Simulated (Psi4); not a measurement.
# MP3/def2-TZVPP run of CH3Cl (chloromethane)

What is the vertical ionisation energy of CH3Cl (chloromethane) at MP3/def2-TZVPP? 

The results are computed with Psi4 1.11.

3 further runs of the same task are left out: 3 set aside as unsound or not needed.

**The experiment to reproduce.**

From NIST CCCBDB, for the gas: vertical ionisation energy 11.29 eV.

The results are compared with them further down.

## (1) The structure to begin with

CH3Cl has 5 atoms, charge 0, and is taken as a singlet. As SMILES, `CCl`. The shape is that of a PBE0-D4/def2-TZVP optimisation.

Bond lengths: C1–Cl2 1.773 Å, C1–H3 1.087 Å, C1–H4 1.088 Å, C1–H5 1.088 Å. Angles: Cl2–C1–H3 108.7°, Cl2–C1–H4 108.7°, Cl2–C1–H5 108.6°, H3–C1–H4 110.3°, H3–C1–H5 110.3°, H4–C1–H5 110.3°.

## (2) The energy at MP3/def2-TZVPP

run.py reads:

```python
import numpy as np
from ase.calculators.psi4 import Psi4
from ase import Atoms

atoms = Atoms(['C', 'Cl', 'H', 'H', 'H'], positions=[
    [-0.120900, 0.010000, 0.051300],
    [1.469400, -0.290800, -0.672500],
    [-0.284800, -0.715400, 0.844700],
    [-0.880000, -0.097100, -0.720100],
    [-0.133800, 1.019700, 0.455100],
])
calc = Psi4(atoms=atoms, method='mp3', basis='def2-TZVPP', memory='1600MB', num_threads=1, charge=0, multiplicity=1, label='calc', reference='rhf')
calc.psi4.set_options({'puream': True, 'e_convergence': 1e-09, 'd_convergence': 1e-08, 'scf_type': 'pk', 'num_frozen_docc': 6, 'mp_type': 'conv'})
atoms.calc = calc

print(f'energy: {atoms.get_potential_energy():.6f} eV')
```

Command:

```console
$ python run.py
```

calc.dat:

```text
[...]
  Running in c1 symmetry.
[...]
  Nuclear repulsion =   51.538287153676670
[...]
  Multiplicity = 1
[...]
  Nalpha       = 13
  Nbeta        = 13
[...]
    Number of basis functions: 115
[...]
   @RHF iter   1:  -499.10820664789412   -3.76451e-01   2.11213e-03 DIIS/ADIIS
[...]
   @RHF iter  10:  -499.14095338994821   -2.63753e-11   5.07683e-09 DIIS
[...]
    Orbital Energies [Eh]
    ---------------------
    Doubly Occupied:
       1A   -104.820430     2A    -11.287984     3A    -10.548538
       4A     -8.015535     5A     -8.013969     6A     -8.013969
       7A     -1.128638     8A     -0.912579     9A     -0.616726
      10A     -0.616694    11A     -0.546993    12A     -0.433951
      13A     -0.433945
[...]
  @RHF Final Energy:  -499.14095338994821
   => Energetics <=
    Nuclear Repulsion Energy =             51.5382871536766700
    One-Electron Energy =                -790.5785766574852005
    Two-Electron Energy =                 239.8993361138602722
    Total Energy =                       -499.1409533899482085
[...]
 Multipole Moments:
 ------------------------------------------------------------------------------------
     Multipole            Electronic (a.u.)      Nuclear  (a.u.)        Total (a.u.)
 ------------------------------------------------------------------------------------
 L = 1.  Multiply by 2.5417464519 to convert [e a0] to [Debye]
 Dipole X            :          3.6727651           -4.4075765           -0.7348113
 Dipole Y            :         -0.6948390            0.8338383            0.1389992
 Dipole Z            :         -1.6714600            2.0058950            0.3344350
 Magnitude           :                                                    0.8192162
[...]
	SCS-MP2 Total Energy (a.u.)        :  -499.51553293132520
	SOS-MP2 Total Energy (a.u.)        :  -499.51629207777768
[...]
	SOS-PI-MP2 Total Energy (a.u.)     :  -499.54516428453377
[...]
	MP2 Total Energy (a.u.)            :  -499.51401463842041
[...]
	SCS-MP3 Total Energy (a.u.)        :  -499.52313787122711
[...]
	MP3 Total Energy (a.u.)            :  -499.54443439802805
[...]
```

The script printed:

```text
energy: -13593.296441 eV
```

Run time: 23 s. Hardware: 1 thread of Intel Xeon 6975P-C (Granite Rapids), shared host; peak memory 1.4 GiB.

## (3) The doublet cation

calc.py reads:

```python
import psi4

psi4.set_memory('1600 MB')
psi4.set_num_threads(1)
psi4.core.set_output_file('psi4.out', False)

mol = psi4.geometry("""
1 2
C     -0.22846789     0.01889726     0.09694295
Cl     2.77676357    -0.54953236    -1.27084082
H     -0.53819400    -1.35191007     1.59625166
H     -1.66295899    -0.18349241    -1.36079178
H     -0.25284536     1.92695373     0.86001436
units bohr
symmetry c1
no_reorient
no_com
""")

options = {'basis': 'def2-TZVPP', 'reference': 'uhf', 'puream': True, 'e_convergence': 1e-09, 'd_convergence': 1e-08, 'scf_type': 'pk', 'num_frozen_docc': 6, 'maxiter': 100, 'mp_type': 'conv'}
psi4.set_options(options)

e, wfn = psi4.energy("mp3", molecule=mol, return_wfn=True)
print(f'total energy {e:.8f} hartree = {e * 27.211386:.5f} eV')
```

Command:

```console
$ python calc.py
```

psi4.out:

```text
[...]
  Running in c1 symmetry.
[...]
  Nuclear repulsion =   51.538287124093046
[...]
  Multiplicity = 2
[...]
  Nalpha       = 13
  Nbeta        = 12
[...]
    Number of basis functions: 115
[...]
   @UHF iter   1:  -498.69078125823381    4.09769e-02   2.52594e-03 ADIIS/DIIS
[...]
   @UHF iter  15:  -498.76398323181303   -5.62750e-12   5.76408e-09 DIIS
[...]
   @S^2 Observed:                7.624106707E-01
[...]
    Orbital Energies [Eh]
    ---------------------
    Alpha Occupied:
       1A   -105.234604     2A    -11.548127     3A    -10.956875
       4A     -8.442710     5A     -8.419051     6A     -8.417412
       7A     -1.510029     8A     -1.202550     9A     -0.935914
      10A     -0.892892    11A     -0.871740    12A     -0.813352
      13A     -0.769248
    Alpha Virtual:
      14A     -0.091654    15A     -0.040365    16A      0.011202
      17A      0.015934    18A      0.064750    19A      0.097188
      20A      0.105246    21A      0.165628    22A      0.204265
      23A      0.231614    24A      0.244016    25A      0.260357
[...]
  @UHF Final Energy:  -498.76398323181303
   => Energetics <=
    Nuclear Repulsion Energy =             51.5382871240930456
    One-Electron Energy =                -781.7312464044963463
    Two-Electron Energy =                 231.4289760485903003
    Total Energy =                       -498.7639832318130289
  UHF NO Occupations:
  HONO-2 :   11  A 1.9994421
  HONO-1 :   12  A 1.9951927
[...]
 Multipole Moments:
 ------------------------------------------------------------------------------------
     Multipole            Electronic (a.u.)      Nuclear  (a.u.)        Total (a.u.)
 ------------------------------------------------------------------------------------
 L = 1.  Multiply by 2.5417464519 to convert [e a0] to [Debye]
 Dipole X            :        -42.1738122           43.3801750            1.2063628
 Dipole Y            :          8.6022498           -8.8371153           -0.2348655
 Dipole Z            :         19.3597049          -19.9271620           -0.5674571
 Magnitude           :                                                    1.3536915
[...]
	SCS-MP2 Total Energy (a.u.)        :  -499.09803536301257
	SOS-MP2 Total Energy (a.u.)        :  -499.09990041983343
[...]
	SOS-PI-MP2 Total Energy (a.u.)     :  -499.12574020352730
[...]
	MP2 Total Energy (a.u.)            :  -499.09430524937090
[...]
	SCS-MP3 Total Energy (a.u.)        :  -499.10654382012240
[...]
	MP3 Total Energy (a.u.)            :  -499.12833907781027
[...]
```

On the terminal:

```text
total energy -499.12833908 hartree = -13581.97390 eV
```

Wall time 49 s (1 thread of Intel Xeon 6975P-C (Granite Rapids), shared host); peak memory 1.4 GiB.

## (4) Outcome

Level: MP3/def2-TZVPP, 6 core orbitals frozen.

| quantity | value |
| --- | --- |
| singlet CH3Cl: total energy | -499.54443 Eh |
| singlet CH3Cl: HOMO energy (Hartree–Fock orbitals) | -11.81 eV |
| singlet CH3Cl: LUMO energy (Hartree–Fock orbitals) | 3.89 eV |
| singlet CH3Cl: HOMO–LUMO gap (Hartree–Fock orbitals) | 15.70 eV |
| singlet CH3Cl: correlation energy (6 core orbitals frozen) | -403.5 mEh |
| doublet cation: total energy | -499.12834 Eh |
| doublet cation: HOMO energy (Hartree–Fock orbitals) (highest over α and β) | -20.47 eV |
| doublet cation: LUMO energy (Hartree–Fock orbitals) (lowest over α and β) | -8.80 eV |
| doublet cation: correlation energy (6 core orbitals frozen) | -364.4 mEh |
| doublet cation: ⟨S²⟩ of the reference determinant | 0.762 |
| vertical ionisation energy (to the doublet cation) | 11.323 eV |

**Reading.** The vertical ionisation energy comes to 11.32 eV (261 kcal/mol). The measured vertical value is 11.29 eV (NIST CCCBDB): this level is 0.03 eV (0.3 %) too high.
